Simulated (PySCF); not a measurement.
**SO (SMILES O=S): UTPSS/def2-TZVPPD**

What is the energy change on altering one bond length of SO at UTPSS/def2-TZVPPD? The job is set up through a Python script.

The calculation is run with PySCF 2.14.0.

1 further run of the same task is left out (set aside as unsound or not needed).

**Experimental background.**

Sulphur monoxide is a diatomic radical with a X ³Σ⁻ ground state. The ground-state values below come from millimetre-wave to terahertz rotational spectroscopy of the gas at room temperature, the radical being made in a DC discharge [1]. Their uncertainties are one standard deviation.

The rotational constant B of the ground vibrational level is 21523.55568 ± 0.00026 MHz for ³²S¹⁶O, 21102.73094 ± 0.00043 MHz for ³⁴S¹⁶O, 20677.80826 ± 0.00076 MHz for ³²S¹⁷O and 19929.27860 ± 0.00042 MHz for ³²S¹⁸O [1]. Zero-point vibration places B for the main species roughly 0.4% below the equilibrium constant, a difference far larger than the experimental error.

The electron spin-spin constant λ, equal to half the zero-field splitting parameter D, is 158254.386 ± 0.008 MHz (about 5.3 cm⁻¹) in ³²S¹⁶O and 158236.11 ± 0.04 MHz in ³²S¹⁸O [1]. For ¹⁷O in ³²S¹⁷O, the hyperfine structure gives a Fermi contact constant b_F of −39.784 ± 0.017 MHz, a dipolar constant c of 95.359 ± 0.030 MHz and a quadrupole coupling eQq of −3.737 ± 0.078 MHz [1].

Excited states of ³²S¹⁶O were measured by Fourier-transform ultraviolet absorption in a microwave discharge seeded with SO₂ [2]. The term energies of single vibrational levels, counted from the minimum of the ground-state potential, are 39491.262 ± 0.027 cm⁻¹ for A ³Π (v=2), 44954.26 ± 0.16 cm⁻¹ for B ³Σ⁻ (v=5) and 45420.583 ± 0.079 cm⁻¹ for C ³Π (v=1) [2]. They are therefore neither equilibrium term energies nor transition energies from the lowest level. The rotational constants of the same levels are 0.56824 ± 0.00010, 0.4738 ± 0.0005 and 0.56302 ± 0.00024 cm⁻¹ respectively [2].

The spin-orbit constant is 155.416 ± 0.016 cm⁻¹ in A (v=2) and −181.858 ± 0.092 cm⁻¹ in C (v=1), while λ is 3.051 ± 0.012 cm⁻¹ in B (v=8) [2]. The constants given for the B and C levels are deperturbed: the effect of interactions between levels has been removed through a model [2].

Morse potentials give equilibrium bond lengths of 1.77526 ± 0.00005 Å for the B state, valid up to v=14, and 1.65708 ± 0.00006 Å for the C state, valid up to v=4 [2]. Both lengths depend on the assumed form of the curve.

A further absorption band has been tentatively assigned to a ¹Π upper state. Under that assumption the state has an equilibrium term energy of 55397 ± 5 cm⁻¹, a harmonic wavenumber of 1321 ± 5 cm⁻¹ and an equilibrium rotational constant of 0.766 ± 0.010 cm⁻¹ [2]. These three constants stand or fall with the assignment.

Sources

[1] "Rare isotopic species of sulphur monoxide: the rotational spectrum in the THz region" (2015, arXiv:1509.06566)
[2] "Ultraviolet photoabsorption in the $B\,{}^3{\Sigma}^- - X\,{}^3{\Sigma}^-$ and $C\,{}^3{\Pi} - X\,{}^3{\Sigma}^-$ band systems of SO sulphur isotopologues" (2023, arXiv:2301.05230)

This is context; the session makes no direct comparison.

## Step 1: The structure to begin with

SO has 2 atoms, charge 0, and is taken as a triplet. SMILES: `O=S`. The bond length is the measured one.

Bond lengths: O1–S2 1.481 Å.

## Step 2: A single-point energy at UTPSS/def2-TZVPPD

File calc.py:

```python
from pyscf import gto, dft

mol = gto.Mole()
mol.atom = [
    ('O', (0.000000, 0.000000, 0.000000)),
    ('S', (0.000000, 0.000000, 1.481087)),
]
mol.verbose = 4
mol.spin = 2
mol.max_memory = 1860
mol.charge = 0
mol.basis = 'def2-tzvppd'
mol.build()

myscf = dft.UKS(mol)
myscf.xc = 'tpss'
myscf.grids.level = 5
myscf.conv_tol = 1e-10
myscf.kernel()
if not myscf.converged:
    myscf = myscf.newton().run(myscf.mo_coeff, myscf.mo_occ)

e_final = myscf.e_tot
print('E(%s) = %.9f' % ('TPSS', e_final))
```

The run is started by

```bash
$ OMP_NUM_THREADS=1 python calc.py
```

Output:

```text
PySCF version 2.14.0

[INPUT] num. atoms = 2
[INPUT] num. electrons = 24
[INPUT] charge = 0
[INPUT] spin (= nelec alpha-beta = 2S) = 2
[INPUT] symmetry False subgroup None
[INPUT] Mole.unit = angstrom
[INPUT] Symbol           X                Y                Z      unit          X                Y                Z       unit  Magmom
[INPUT]  1 O      0.000000000000   0.000000000000   0.000000000000 AA    0.000000000000   0.000000000000   0.000000000000 Bohr   0.0
[INPUT]  2 S      0.000000000000   0.000000000000   1.481087000000 AA    0.000000000000   0.000000000000   2.798848796654 Bohr   0.0

nuclear repulsion = 45.7330886016554
number of shells = 31
number of NR pGTOs = 127
number of NR cGTOs = 91
basis = def2-tzvppd
ecp = {}

[... 35 lines left out ...]
WARN: HOMO -0.218022274382629 >= LUMO -0.21802227438264
[... 46 lines left out ...]
converged SCF energy = -473.447880440864  <S^2> = 2.0067805  2S+1 = 3.0045169
E(TPSS) = -473.447880441
```

It took 23 s on 1 thread of Intel Xeon Platinum 8175M at 2.50GHz (Skylake/Cascade Lake), shared host; peak memory 0.48 GiB.

## Step 3: The distorted shape, same level

File run.py:

```python
from pyscf import gto, dft

molecule = gto.M(
    atom='''
O      0.000000     0.000000    -2.239161
S      0.000000     0.000000     2.798849
''',
    unit='bohr',
    spin=2,
    basis='def2-tzvppd',
    max_memory=1860,
    verbose=3,
    charge=0,
)

calc0 = dft.UKS(molecule)
calc0.xc = 'tpss'
calc0.grids.level = 5
calc0.conv_tol = 1e-10
calc0.kernel()
if not calc0.converged:
    calc0 = calc0.newton().run(calc0.mo_coeff, calc0.mo_occ)

energy = calc0.e_tot
print('E = %.10f Eh' % energy)
```

The run is started by

```bash
$ OMP_NUM_THREADS=1 python run.py
```

Output:

```text
WARN: HOMO -0.259985619382471 >= LUMO -0.259985619382562

WARN: HOMO -0.121759880617213 >= LUMO -0.126421898715787

converged SCF energy = -473.247826873664  <S^2> = 2.6096136  2S+1 = 3.3820784
E = -473.2478268737 Eh
```

Run time: 53 s. Hardware: 1 thread of Intel Xeon Platinum 8175M at 2.50GHz (Skylake/Cascade Lake), shared host; peak memory 0.48 GiB.

## Step 4: Outcome

Level: UTPSS/def2-TZVPPD.

| quantity | value |
| --- | --- |
| first shape: total energy | -473.44788 Eh |
| first shape: dipole moment | 1.34 D |
| first shape: HOMO energy (highest over α and β) | -6.26 eV |
| first shape: LUMO energy (lowest over α and β) | -4.30 eV |
| first shape: ⟨S²⟩ | 2.007 |
| distorted shape: total energy | -473.24783 Eh |
| distorted shape: dipole moment | 1.15 D |
| distorted shape: HOMO energy (highest over α and β) | -7.12 eV |
| distorted shape: LUMO energy (lowest over α and β) | -6.38 eV |
| distorted shape: ⟨S²⟩ | 2.610 |
| energy change with the O1–S2 bond stretched from 1.481 to 2.666 Å | 5.444 eV |

With the O1–S2 bond stretched from 1.481 to 2.666 Å the energy rises by 5.44 eV (525 kJ/mol). The first shape isn't relaxed at this level, so the change isn't measured from a minimum. ⟨S²⟩ (distorted shape) is 2.61 where a pure triplet has 2.00: the reference is spin-contaminated.
